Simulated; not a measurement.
# HO+ (singlet): one geometry, many settings at distance O1–H2 = 2.867 Å, part 2 of 2

Gaussian basis; the settings change from run to run. Earlier steps stand in the parts before.

## Step 9: MRCISD+Q(relaxed)(2,3)/def2-SVPD

in.yaml

```yaml
crystal:
  periodic: [false, false, false]
  atoms:
    - {symbol: O, position_ang: [0.000000, 0.000000, 0.000000]}
    - {symbol: H, position_ang: [0.000000, 0.000000, 2.867000]}
basis:
  gaussian: {orbitals: def2-SVPD}
total_charge: 1
correlation: {method: fic_mrcisd_q_relaxed, electrons: all, active_space: {window: {electrons: 2, orbitals: 3}}}
```

Started as:

```sh
$ dft run in.yaml --threads 1 --pin off --events-out ev --progress --plain --max-ram 2393MiB
```

What it wrote:

```text
Functional definition: HF
  name "HF"
  cite "Fock, Z. Phys. 61, 126 (1930) doi:10.1007/BF01340294"
  parent pbe
  exchange = exact_x
  correlation = 0
300 factors; integrals over basis functions are off by at most 7.6e-4 eV
mean field evaluation 1: about -2028.5033 eV, gradient 2.8e1 eV
mean field evaluation 2: about -2028.5070 eV, gradient 2.8e1 eV
mean field evaluation 4: about -2030.2008 eV, gradient 6.0e-1 eV
mean field evaluation 8: about -2030.2033 eV, gradient 5.9e-3 eV
mean field evaluation 16: about -2030.2032 eV, gradient 1.5e-1 eV
mean field evaluation 32: about -2029.7183 eV, gradient 5.5e-1 eV
mean field evaluation 64: about -2029.6693 eV, gradient 2.7e-4 eV
mean field -2030.20330146 eV, -74.6085952075 hartree, gradient 3.1e-6 eV, S^2 0.000000; 8 other end points of the search recorded, 0 dependent functions left out; unrestricted orbitals would lower it
reference -2030.20330146 eV, -74.6085952075 hartree; 4, 4 occupied and 27, 27 virtual orbitals, 300 factors
state -2031.40937729 eV, -74.6529176766 hartree
contracted CI cycle   1: correlation 0.00000000 eV, 0.0000000000 hartree, residual 2.09e1 eV
contracted CI cycle   2: correlation -3.43592757 eV, -0.1262680093 hartree, residual 2.89e0 eV
contracted CI cycle   3: correlation -3.52883607 eV, -0.1296823336 hartree, residual 1.25e0 eV
contracted CI cycle   4: correlation -3.55302041 eV, -0.1305710919 hartree, residual 6.11e-1 eV
contracted CI cycle   5: correlation -3.56034851 eV, -0.1308403946 hartree, residual 3.53e-1 eV
contracted CI cycle   6: correlation -3.56298370 eV, -0.1309372358 hartree, residual 2.05e-1 eV
contracted CI cycle   7: correlation -3.56359580 eV, -0.1309597303 hartree, residual 1.03e-1 eV
contracted CI cycle   8: correlation -3.56372822 eV, -0.1309645963 hartree, residual 4.26e-2 eV
contracted CI cycle   9: correlation -3.56375606 eV, -0.1309656196 hartree, residual 2.01e-2 eV
contracted CI cycle  10: correlation -3.56376150 eV, -0.1309658195 hartree, residual 9.25e-3 eV
contracted CI cycle  11: correlation -3.56376305 eV, -0.1309658764 hartree, residual 6.21e-3 eV
contracted CI cycle  12: correlation -3.56376364 eV, -0.1309658981 hartree, residual 3.23e-3 eV
contracted CI cycle  13: correlation -3.56376381 eV, -0.1309659043 hartree, residual 1.82e-3 eV
contracted CI cycle  14: correlation -3.56376386 eV, -0.1309659063 hartree, residual 1.01e-3 eV
contracted CI cycle  15: correlation -3.56376388 eV, -0.1309659068 hartree, residual 4.87e-4 eV
state -2031.40937729 eV, -74.6529176766 hartree; corrected -2035.13811362 eV, -74.7899462092 hartree
state -2031.00899608 eV, -74.6382039385 hartree
contracted CI cycle   1: correlation 0.00000000 eV, 0.0000000000 hartree, residual 2.00e1 eV
contracted CI cycle   2: correlation -3.11410403 eV, -0.1144412122 hartree, residual 3.94e0 eV
contracted CI cycle   3: correlation -3.30801258 eV, -0.1215672201 hartree, residual 2.14e0 eV
contracted CI cycle   4: correlation -3.38983190 eV, -0.1245740248 hartree, residual 1.73e0 eV
contracted CI cycle   5: correlation -3.45372708 eV, -0.1269221291 hartree, residual 1.40e0 eV
contracted CI cycle   6: correlation -3.50555403 eV, -0.1288267346 hartree, residual 1.32e0 eV
contracted CI cycle   7: correlation -3.54120476 eV, -0.1301368746 hartree, residual 1.00e0 eV
contracted CI cycle   8: correlation -3.55688029 eV, -0.1307129398 hartree, residual 5.78e-1 eV
contracted CI cycle   9: correlation -3.56240998 eV, -0.1309161519 hartree, residual 3.56e-1 eV
contracted CI cycle  10: correlation -3.56554428 eV, -0.1310313354 hartree, residual 3.32e-1 eV
contracted CI cycle  11: correlation -3.56842781 eV, -0.1311373033 hartree, residual 3.02e-1 eV
contracted CI cycle  12: correlation -3.57041661 eV, -0.1312103902 hartree, residual 2.02e-1 eV
contracted CI cycle  13: correlation -3.57129087 eV, -0.1312425186 hartree, residual 1.50e-1 eV
contracted CI cycle  14: correlation -3.57201581 eV, -0.1312691600 hartree, residual 1.73e-1 eV
contracted CI cycle  15: correlation -3.57291691 eV, -0.1313022747 hartree, residual 1.85e-1 eV
contracted CI cycle  16: correlation -3.57355736 eV, -0.1313258106 hartree, residual 1.19e-1 eV
contracted CI cycle  17: correlation -3.57376058 eV, -0.1313332790 hartree, residual 6.04e-2 eV
contracted CI cycle  18: correlation -3.57380798 eV, -0.1313350210 hartree, residual 2.64e-2 eV
contracted CI cycle  19: correlation -3.57381654 eV, -0.1313353354 hartree, residual 1.07e-2 eV
contracted CI cycle  20: correlation -3.57381801 eV, -0.1313353896 hartree, residual 4.62e-3 eV
contracted CI cycle  21: correlation -3.57381832 eV, -0.1313354008 hartree, residual 2.42e-3 eV
contracted CI cycle  22: correlation -3.57381840 eV, -0.1313354039 hartree, residual 1.37e-3 eV
contracted CI cycle  23: correlation -3.57381844 eV, -0.1313354052 hartree, residual 9.97e-4 eV
contracted CI cycle  24: correlation -3.57381846 eV, -0.1313354059 hartree, residual 7.83e-4 eV
contracted CI cycle  25: correlation -3.57381847 eV, -0.1313354064 hartree, residual 5.89e-4 eV
contracted CI cycle  26: correlation -3.57381848 eV, -0.1313354066 hartree, residual 2.95e-4 eV
contracted CI cycle  27: correlation -3.57381848 eV, -0.1313354067 hartree, residual 1.51e-4 eV
contracted CI cycle  28: correlation -3.57381848 eV, -0.1313354067 hartree, residual 9.70e-5 eV
state -2031.00899608 eV, -74.6382039385 hartree; corrected -2034.99633384 eV, -74.7847358986 hartree
state -2031.40937729 eV, -74.6529176766 hartree; corrected -2035.13811362 eV, -74.7899462092 hartree
the orbitals are reached from a further start. From the first start the search ends at -2031.00868147 eV, -74.6381923768 hartree
Total energy: -2035.13811362 eV, -74.7899462092 hartree
```

It took 1.3 s on 1 thread of Arm Neoverse V1, shared host.

From the report: 9 determinants; active occupations 1.12, 0.88, 0.00.

## Step 10: CCSD/def2-SVPD

in.yaml

```yaml
crystal:
  periodic: [false, false, false]
  atoms:
    - {symbol: O, position_ang: [0.000000, 0.000000, 0.000000]}
    - {symbol: H, position_ang: [0.000000, 0.000000, 2.867000]}
basis:
  gaussian: {orbitals: def2-SVPD, point_charges: [{charge: -1.00, position_ang: [3.872, 0.316, -0.758]}]}
total_charge: 1
magnetization: {spin_polarized: true, initial_magnetization: 0}
hamiltonian: {xc: {name: PBE0}}
correlation: {method: ccsd, electrons: outside_noble_gas}
scf: {lower_state_search: light}
```

The command is unchanged.

What it wrote:

```text
Functional definition: PBE0
  name "PBE0"
  cite "Adamo & Barone, J. Chem. Phys. 110, 6158 (1999) doi:10.1063/1.478522"
  cite "Perdew, Burke & Ernzerhof, Phys. Rev. Lett. 77, 3865 (1996) doi:10.1103/PhysRevLett.77.3865"
  parent pbe
  parameter a = 0.25
  parameter kappa = 0.804
  parameter beta = 0.06672455060314922
  exchange = (1 - a)*pbe_x(kappa = kappa, mu = beta*pi^2/3) + a*exact_x
  correlation = pbe_c(beta = beta)
300 factors; integrals over basis functions are off by at most 7.6e-4 eV
mean field evaluation 1: about -2034.1351 eV, gradient 3.4e1 eV
mean field evaluation 2: about -2034.1177 eV, gradient 3.4e1 eV
mean field evaluation 4: about -2038.3256 eV, gradient 1.3e1 eV
mean field evaluation 8: about -2039.8036 eV, gradient 1.2e0 eV
mean field evaluation 16: about -2039.8032 eV, gradient 3.8e-2 eV
mean field evaluation 32: about -2039.8032 eV, gradient 4.3e-6 eV
mean field evaluation 64: about -2042.5115 eV, gradient 9.8e-11 eV
mean field evaluation 96: about -2042.2968 eV, gradient 4.5e0 eV
mean field evaluation 128: about -2040.9464 eV, gradient 4.5e0 eV
mean field evaluation 160: about -2042.5113 eV, gradient 7.0e-3 eV
mean field evaluation 192: about -2042.5104 eV, gradient 1.7e-1 eV
mean field evaluation 224: about -2012.1988 eV, gradient 1.7e1 eV
mean field evaluation 256: about -2042.5344 eV, gradient 1.2e-1 eV
mean field evaluation 288: about -2042.5103 eV, gradient 8.2e-3 eV
mean field evaluation 320: about -2042.5115 eV, gradient 4.3e-4 eV
mean field -2042.51153134 eV, -75.0609143126 hartree, gradient 9.8e-11 eV, S^2 1.445519; 13 other end points of the search recorded, 0 dependent functions left out
1 core orbitals not correlated: weight in the atoms' cores, before any rotation towards them, 1.000 or more for the frozen orbitals, at most 0.000 for the correlated occupied ones
reference -2035.52983624 eV, -74.8043417500 hartree; 3, 3 occupied and 27, 27 virtual orbitals, 300 factors
second order -2.90819738 eV of doubles, -0.14661802 eV of singles
cycle   1  -3.05439638 eV  change   -7.2e-1 eV  update   5.0e-2
cycle   2  -3.46881252 eV  change   -4.1e-1 eV  update   2.9e-2
cycle   3  -3.57382674 eV  change   -1.1e-1 eV  update   2.1e-2
cycle   4  -3.71861234 eV  change   -1.4e-1 eV  update   1.8e-2
cycle   5  -3.94966749 eV  change   -2.3e-1 eV  update   1.6e-2
cycle   6  -4.18384885 eV  change   -2.3e-1 eV  update   1.1e-2
cycle   7  -4.07431647 eV  change    1.1e-1 eV  update   8.7e-3
cycle   8  -4.12134289 eV  change   -4.7e-2 eV  update   8.4e-3
cycle   9  -4.21538932 eV  change   -9.4e-2 eV  update   7.6e-3
cycle  10  -4.36388048 eV  change   -1.5e-1 eV  update   5.2e-3
cycle  11  -4.33086479 eV  change    3.3e-2 eV  update   2.8e-3
cycle  12  -4.37601938 eV  change   -4.5e-2 eV  update   2.5e-3
cycle  13  -4.38997322 eV  change   -1.4e-2 eV  update   1.8e-3
cycle  14  -4.38444089 eV  change    5.5e-3 eV  update   1.5e-3
cycle  15  -4.38961431 eV  change   -5.2e-3 eV  update   1.3e-3
cycle  16  -4.38765239 eV  change    2.0e-3 eV  update   1.0e-3
cycle  17  -4.39290059 eV  change   -5.2e-3 eV  update   9.1e-4
cycle  18  -4.39075379 eV  change    2.1e-3 eV  update   7.7e-4
cycle  19  -4.39377896 eV  change   -3.0e-3 eV  update   7.1e-4
cycle  20  -4.39466358 eV  change   -8.8e-4 eV  update   6.6e-4
cycle  21  -4.39498482 eV  change   -3.2e-4 eV  update   6.0e-4
cycle  22  -4.39512919 eV  change   -1.4e-4 eV  update   4.5e-4
cycle  23  -4.39640325 eV  change   -1.3e-3 eV  update   4.3e-4
cycle  24  -4.39647606 eV  change   -7.3e-5 eV  update   2.3e-4
cycle  25  -4.39479418 eV  change    1.7e-3 eV  update   1.9e-4
cycle  26  -4.39456289 eV  change    2.3e-4 eV  update   1.5e-4
cycle  27  -4.39393498 eV  change    6.3e-4 eV  update   1.1e-4
cycle  28  -4.39391284 eV  change    2.2e-5 eV  update   7.0e-5
cycle  29  -4.39398535 eV  change   -7.3e-5 eV  update   4.9e-5
cycle  30  -4.39417105 eV  change   -1.9e-4 eV  update   3.2e-5
cycle  31  -4.39417044 eV  change    6.1e-7 eV  update   2.2e-5
cycle  32  -4.39437741 eV  change   -2.1e-4 eV  update   1.8e-5
cycle  33  -4.39450876 eV  change   -1.3e-4 eV  update   1.3e-5
cycle  34  -4.39452630 eV  change   -1.8e-5 eV  update   1.1e-5
cycle  35  -4.39449300 eV  change    3.3e-5 eV  update   9.7e-6
cycle  36  -4.39443420 eV  change    5.9e-5 eV  update   8.3e-6
cycle  37  -4.39439756 eV  change    3.7e-5 eV  update   6.2e-6
cycle  38  -4.39438115 eV  change    1.6e-5 eV  update   4.5e-6
cycle  39  -4.39438441 eV  change   -3.3e-6 eV  update   3.1e-6
cycle  40  -4.39439004 eV  change   -5.6e-6 eV  update   2.3e-6
cycle  41  -4.39439536 eV  change   -5.3e-6 eV  update   1.5e-6
cycle  42  -4.39440381 eV  change   -8.5e-6 eV  update   1.1e-6
cycle  43  -4.39441015 eV  change   -6.3e-6 eV  update   9.1e-7
WARN: the results are in doubt because among natural orbitals the method converges to other amplitudes
Total energy: -2039.92424639 eV, -74.9658333444 hartree
In doubt: among natural orbitals the method converges to other amplitudes
```

It took 11 s on 1 thread of Arm Neoverse V1, shared host.

From the report: ⟨S²⟩ of the determinant 1.446 (pure singlet: 0.00); correlation -4.3944 eV; T1 0.066; largest double amplitude 0.44. The determinant is far from a pure spin state, so its energy mixes those of several spin states (harmless only where they are near-degenerate, as at dissociation). The orbitals are Kohn-Sham ones, so correlation energy and T1 don't compare with those on Hartree-Fock orbitals. The program marks this result as in doubt; its last lines say why.

## Step 11: All runs side by side

 † marks a result that the program doubts.

```tsv
level	correlated	functions	energy (eV)	time
CCSD on RHF/6-31++G**	outside noble gas	25	-2036.0524	0.39 s
CASSCF(2,8)/def2-TZVP		37	-2034.1533	2.7 s
CISD/x2c-TZVPPall	outside noble gas	45	-2039.2246	1.7 s
CISD/6-31G	all	11	-2034.2287	0.09 s
MP2 on RHF/x2c-TZVPPall (relativity set)	all	45	-2039.0855	0.33 s
MP2 on RHF/pcseg-2	outside noble gas	44	-2036.9370	0.33 s
MRCISD+Q(relaxed)(6,4)/aug-cc-pVDZ	all	32	-2037.2007	0.57 s
MRCISD+Q(relaxed)(2,3)/def2-SVPD	all	31	-2035.1381	1.3 s
CCSD/def2-SVPD (beside a point charge, on PBE0 orbitals) †	outside noble gas	31	-2039.9242	11 s
```

## Step 12: Summary of results

This closing draws on all 2 parts.

| quantity | value |
| --- | --- |
| runs | 9 |
| quickest | CISD/6-31G, 0.09 s |
| slowest | CCSD/def2-SVPD (beside a point charge, on PBE0 orbitals) †, 11 s |

What this shows: Total energies in different bases, with other cores or another treatment of relativity can't be set against each other. CCSD/def2-SVPD (beside a point charge, on PBE0 orbitals) † took 123 times as long as CISD/6-31G; the jobs differ in more than the method.
